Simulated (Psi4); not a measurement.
# CHCl3 (SMILES ClC(Cl)Cl) at HF/3-21G

Aim: the energy change on altering one bond length of CHCl3 at HF/3-21G, from 2 runs. 

Program for the calculation: Psi4 1.11.

3 further runs of the same task are left out: 1 that didn't finish, 2 set aside as unsound or not needed.

**What was measured.**

NIST CCCBDB quotes, for the gas: dipole moment 1.01 D.

The results are compared with them further down.

## Step 1: The system as given

CHCl3 has 5 atoms, charge 0, and is taken as a singlet. SMILES: `ClC(Cl)Cl`. The coordinates come from a PBE0-D4/def2-TZVP relaxation.

Bond lengths: Cl1–C2 1.759 Å, C2–Cl3 1.759 Å, C2–Cl4 1.759 Å, C2–H5 1.085 Å. Angles: Cl1–C2–Cl3 111.2°, Cl1–C2–Cl4 111.2°, Cl3–C2–Cl4 111.1°, Cl1–C2–H5 107.7°, Cl3–C2–H5 107.7°, Cl4–C2–H5 107.7°.

## Step 2: Energy and forces at HF/3-21G

run.py

```python
import psi4

psi4.set_memory('2200 MB')
psi4.set_num_threads(1)
psi4.set_output_file('psi4.out', False)

mol = psi4.geometry("""
Cl    -1.26891330     0.74304031     2.92004260
C      0.09467528     0.16423610    -0.05569023
Cl     2.33165748    -2.28932761     0.10659945
Cl    -2.23458225    -0.48528167    -2.33670304
H      1.07714389     1.86733287    -0.63428657
units bohr
symmetry c1
no_reorient
no_com
""")

psi4.set_options({
    'basis': '3-21G',
    'puream': True,
    'e_convergence': 1e-09,
    'd_convergence': 1e-08,
    'scf_type': 'pk',
})

e, wfn = psi4.gradient('scf', return_wfn=True)
psi4.oeprop(wfn, 'MULLIKEN_CHARGES', 'WIBERG_LOWDIN_INDICES', 'MAYER_INDICES')
print('gradient / Eh bohr^-1')
print(e.np.round(6))
print(f'energy = {wfn.energy():.10f} Eh')
```

On the command line:

```bash
$ python run.py
```

psi4.out:

```text
[...]
  Running in c1 symmetry.
[...]
  Nuclear repulsion =  264.654464630443954
[...]
  Multiplicity = 1
[...]
  Nalpha       = 29
  Nbeta        = 29
[...]
    Number of basis functions: 50
[...]
   @RHF iter   1: -1409.97467318879535    1.16893e-01   7.64730e-03 DIIS/ADIIS
[...]
   @RHF iter  10: -1410.07594988799451   -7.73070e-12   3.39326e-09 DIIS
[...]
    Orbital Energies [Eh]
    ---------------------
    Doubly Occupied:
       1A   -104.142718     2A   -104.142711     3A   -104.142382
       4A    -11.391980     5A    -10.539677     6A    -10.539668
       7A    -10.538537     8A     -8.003237     9A     -8.003093
      10A     -8.003084    11A     -7.998191    12A     -7.997999
      13A     -7.997992    14A     -7.997967    15A     -7.997961
      16A     -7.997834    17A     -1.280569    18A     -1.134420
      19A     -1.134402    20A     -0.888921    21A     -0.703882
      22A     -0.637422    23A     -0.637417    24A     -0.511703
      25A     -0.511696    26A     -0.475673    27A     -0.475664
      28A     -0.472904    29A     -0.463410
[...]
  @RHF Final Energy: -1410.07594988799451
   => Energetics <=
    Nuclear Repulsion Energy =            264.6544646304439539
    One-Electron Energy =               -2475.9346023142734339
    Two-Electron Energy =                 801.2041877958353098
    Total Energy =                      -1410.0759498879942839
[...]
 Multipole Moments:
 ------------------------------------------------------------------------------------
     Multipole            Electronic (a.u.)      Nuclear  (a.u.)        Total (a.u.)
 ------------------------------------------------------------------------------------
 L = 1.  Multiply by 2.5417464519 to convert [e a0] to [Debye]
 Dipole X            :         18.5783541          -18.2760516            0.3023025
 Dipole Y            :         32.2081494          -31.6839230            0.5242264
 Dipole Z            :        -10.9384435           10.7605352           -0.1779083
 Magnitude           :                                                    0.6307547
[...]
  -Total Gradient:
     Atom            X                  Y                   Z
    ------   -----------------  -----------------  -----------------
       1        0.016055829500    -0.007754062226    -0.035732542099
       2       -0.022286385026    -0.038596903335     0.013147878821
       3       -0.027466953195     0.028900365273    -0.001709658350
       4        0.027719860821     0.007097974655     0.027821191193
       5        0.005977647878     0.010352625629    -0.003526869580
[...]
  Mulliken Charges: (a.u.)
   Center  Symbol    Alpha    Beta     Spin     Total
       1    CL     8.41391  8.41391  0.00000  0.17218
       2     C     3.44948  3.44948  0.00000 -0.89896
       3    CL     8.41395  8.41395  0.00000  0.17209
       4    CL     8.41395  8.41395  0.00000  0.17210
       5     H     0.30871  0.30871  0.00000  0.38258
   Total alpha = 29.00000, Total beta = 29.00000, Total charge = -0.00000
  Mayer Bond Indices:
[...]
```

Standard output:

```text
gradient / Eh bohr^-1
[[ 0.016056 -0.007754 -0.035733]
 [-0.022286 -0.038597  0.013148]
 [-0.027467  0.0289   -0.00171 ]
 [ 0.02772   0.007098  0.027821]
 [ 0.005978  0.010353 -0.003527]]
energy = -1410.0759498880 Eh
```

Wall time 1.4 s (1 thread of Intel Xeon 6975P-C (Granite Rapids), shared host); peak memory 0.19 GiB.

## Step 3: The distorted shape: the energy at HF/3-21G

input.dat

```
memory 2200 mb

molecule {
  0 1
  Cl     0.314615     0.668174     2.510890
  C      1.036195     0.361884     0.936200
  Cl     2.219955    -0.936486     1.022080
  Cl    -1.182490    -0.256800    -1.236530
  H      1.556095     1.263124     0.630020
  symmetry c1
}

set {
  basis 3-21G
  puream true
  e_convergence 1e-09
  d_convergence 1e-08
  scf_type pk
}

e_tot, wfn = energy("hf", return_wfn=True)
oeprop(wfn, "DIPOLE", "QUADRUPOLE", "MULLIKEN_CHARGES")
```

On the command line:

```bash
$ psi4 input.dat output.dat -n 1
```

output.dat:

```text
[...]
  Running in c1 symmetry.
[...]
  Nuclear repulsion =  218.107461433922623
[...]
  Multiplicity = 1
[...]
  Nalpha       = 29
  Nbeta        = 29
[...]
    Number of basis functions: 50
[...]
   @RHF iter   1: -1409.71412598780330   -3.42813e-01   9.94601e-03 ADIIS/DIIS
[...]
   @RHF iter  14: -1409.92968536756916   -1.77351e-11   7.35618e-09 DIIS
[...]
    Orbital Energies [Eh]
    ---------------------
    Doubly Occupied:
       1A   -104.202294     2A   -104.202040     3A   -104.060712
       4A    -11.462929     5A    -10.598993     6A    -10.598123
       7A    -10.447377     8A     -8.062131     9A     -8.062058
      10A     -8.057154    11A     -8.057024    12A     -8.056836
      13A     -8.056707    14A     -7.910577    15A     -7.908093
      16A     -7.908091    17A     -1.290733    18A     -1.182249
      19A     -0.987937    20A     -0.936801    21A     -0.718054
      22A     -0.654539    23A     -0.608326    24A     -0.537533
      25A     -0.536731    26A     -0.519098    27A     -0.405417
      28A     -0.405284    29A     -0.361031
[...]
  @RHF Final Energy: -1409.92968536756916
   => Energetics <=
    Nuclear Repulsion Energy =            218.1074614339226230
    One-Electron Energy =               -2382.4845522817390702
    Two-Electron Energy =                 754.4474054802473120
    Total Energy =                      -1409.9296853675691636
[...]
 Multipole Moments:
 ------------------------------------------------------------------------------------
     Multipole            Electronic (a.u.)      Nuclear  (a.u.)        Total (a.u.)
 ------------------------------------------------------------------------------------
 L = 1.  Multiply by 2.5417464519 to convert [e a0] to [Debye]
 Dipole X            :          0.7333676            1.1611506            1.8945183
 Dipole Y            :         -0.6964356            1.4693044            0.7728688
 Dipole Z            :          1.6895141           -0.0976573            1.5918568
 Magnitude           :                                                    2.5923992
 L = 2.  Multiply by 1.3450342976 to convert [e a0^2] to [Debye ang]
 Quadrupole XX       :       -399.2365854          363.5026350          -35.7339504
 Quadrupole XY       :         70.4332354          -69.5280605            0.9051750
[...]
  Mulliken Charges: (a.u.)
   Center  Symbol    Alpha    Beta     Spin     Total
       1    CL     8.37688  8.37688  0.00000  0.24624
       2     C     3.23257  3.23257  0.00000 -0.46514
       3    CL     8.37692  8.37692  0.00000  0.24616
       4    CL     8.70208  8.70208  0.00000 -0.40416
       5     H     0.31155  0.31155  0.00000  0.37690
   Total alpha = 29.00000, Total beta = 29.00000, Total charge =  0.00000
    Psi4 run time: 0:00:00.51
```

It took 1.3 s on 1 thread of Intel Xeon 6975P-C (Granite Rapids), shared host; peak memory 0.19 GiB.

## Step 4: Summary of results

At HF/3-21G:

| quantity | value |
| --- | --- |
| first shape: total energy | -1410.07595 Eh |
| first shape: dipole moment | 1.60 D |
| first shape: HOMO energy | -12.61 eV |
| first shape: LUMO energy | 3.19 eV |
| first shape: HOMO–LUMO gap | 15.80 eV |
| first shape: largest force on an atom | 2.389 eV/Å |
| distorted shape: total energy | -1409.92969 Eh |
| distorted shape: dipole moment | 6.59 D |
| distorted shape: HOMO energy | -9.82 eV |
| distorted shape: LUMO energy | -3.04 eV |
| distorted shape: HOMO–LUMO gap | 6.78 eV |
| energy change with the C2–Cl4 bond stretched from 1.759 to 3.166 Å | 3.980 eV |

In words: One bond (distorted shape) is far stretched, which a spin-restricted single reference describes badly; a broken-symmetry solution may lie lower. With the C2–Cl4 bond stretched from 1.759 to 3.166 Å the energy rises by 3.98 eV (92 kcal/mol). The first shape isn't relaxed at this level, so the change isn't measured from a minimum. A restricted reference can't describe the breaking bond well at this length. The largest force (first shape) is 2.39 eV/Å: the shape isn't a stationary point for this species at this level. The measured dipole moment is 1.01 D (NIST CCCBDB); the computed value is 0.59 D (59 %) too high. Mulliken charges (distorted shape) run from -0.47 on C2 to +0.38 on H5.
